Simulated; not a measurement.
**CHB (quintet): inputs that go wrong**

2 inputs are run for CHB (quintet) as typed; the log has to tell whether the result can be used and what must change.

Program: an electronic-structure code, Gaussian basis. Level of theory: the settings change from run to run. These are calculated values, not measurements.

25 further runs of the same task are left out: 1 for a mislabelled method, 7 that didn't finish, 17 set aside as unsound or not needed.

## Step 1: The system

The geometry is a PBE0/def2-TZVP stationary point (not a proven minimum) of the parent state, kept for this charge and spin.

3 atoms, charge 0, spin multiplicity 5.

Atoms are counted from 1 here; the program's logs count them from 0.

Bond lengths: B1–C2 1.449 Å, B1–H3 1.179 Å. Angles: C2–B1–H3 180.0°.

As a file:

```xyz
3
CHB
B     0.00000    0.00000    0.09007
C     0.00000    0.00000   -1.35885
H     0.00000    0.00000    1.26878
```

## Step 2: Input 1

in.yaml

```yaml
crystal:
  periodic: [false, false, false]
  atoms:
    - {symbol: B, position_ang: [0.000000, 0.000000, 0.090069]}
    - {symbol: C, position_ang: [0.000000, 0.000000, -1.358850]}
    - {symbol: H, position_ang: [0.000000, 0.000000, 1.268781]}
basis:
  gaussian: {orbitals: 6-31G}
correlation: {method: fic_mrcisd_q, electrons: outside_noble_gas, active_space: {window: {electrons: 6, orbitals: 6}}}
scf: {lower_state_search: off}
magnetization: {spin_polarized: true, initial_magnetization: 4}
```

The run is started by

```
$ dft run in.yaml --threads 1 --pin off --events-out ev --progress --plain --max-ram 2393MiB
```

Output:

```text
Error: invalid value for `correlation.active_space`: it starts from restricted Hartree–Fock orbitals; set hamiltonian.xc: hf without magnetization.spin_polarized
```

Wall time 0.03 s (1 thread of Arm Neoverse V1, shared host).

Diagnosis: The run was refused. An active space is asked on unrestricted orbitals. Fix: drop spin_polarized: true.

## Step 3: Input 2

in.yaml

```yaml
crystal:
  periodic: [false, false, false]
  atoms:
    - {symbol: B, position_ang: [0.000000, 0.000000, 0.090069]}
    - {symbol: C, position_ang: [0.000000, 0.000000, -1.358850]}
    - {symbol: H, position_ang: [0.000000, 0.000000, 1.268781]}
basis:
  gaussian: {orbitals: def2-TZVPP, fitting: {mean_field: def2-universal-jkfit}}
magnetization: {spin_polarized: false, initial_magnetization: 4}
correlation: {method: ccsdtq, electrons: all, diis_vectors: 12}
```

Same command.

Output:

```text
Functional definition: HF
  name "HF"
  cite "Fock, Z. Phys. 61, 126 (1930) doi:10.1007/BF01340294"
  parent pbe
  exchange = exact_x
  correlation = 0
168 factors; integrals over basis functions are off by at most 9.2e-1 eV
mean field evaluation 1: about -1708.5634 eV, gradient 1.2e1 eV
mean field evaluation 2: about -1710.4956 eV, gradient 5.8e0 eV
mean field evaluation 4: about -1710.8858 eV, gradient 9.9e-1 eV
mean field evaluation 8: about -1710.9026 eV, gradient 2.1e-6 eV
mean field evaluation 16: about -1710.8271 eV, gradient 2.7e0 eV
mean field evaluation 32: about -1710.9026 eV, gradient 6.3e-4 eV
mean field evaluation 64: about -1703.9180 eV, gradient 1.9e-3 eV
mean field -1710.90259356 eV, -62.8745106219 hartree, gradient 2.1e-6 eV, S^2 6.000000; 3 other end points of the search recorded, 0 dependent functions left out
determinant -1710.90259356 eV, -62.8745106219 hartree, with singles and doubles -1716.53871524 eV, -63.0816342733 hartree
determinant -1708.01021501 eV, -62.7682176706 hartree, with singles and doubles -1713.70087371 eV, -62.9773455209 hartree
reference -1710.90259356 eV, -62.8745106219 hartree; 8, 4 occupied and 68, 72 virtual orbitals, 168 factors
Error: with its amplitudes the run needs 57.59 GiB of memory by its plan, which may be too low or too high, and 2.33 GiB are given
refused for memory
```

Wall time 3.1 s (1 thread of Arm Neoverse V1, shared host).

What is wrong: The run was refused for memory. The method is too large for the memory allowed. Fix: freeze cores, shrink the basis or take a lower level.

## Step 4: Summary

| input | level | ended | cause | time |
| --- | --- | --- | --- | --- |
| 1 | MRCISD+Q(6,6)/6-31G | refused | an active space is asked on unrestricted orbitals | 0.03 s |
| 2 | CCSDTQ on ROHF/def2-TZVPP | out of memory | the method is too large for the memory allowed | 3.1 s |

1 refused, 1 out of memory.
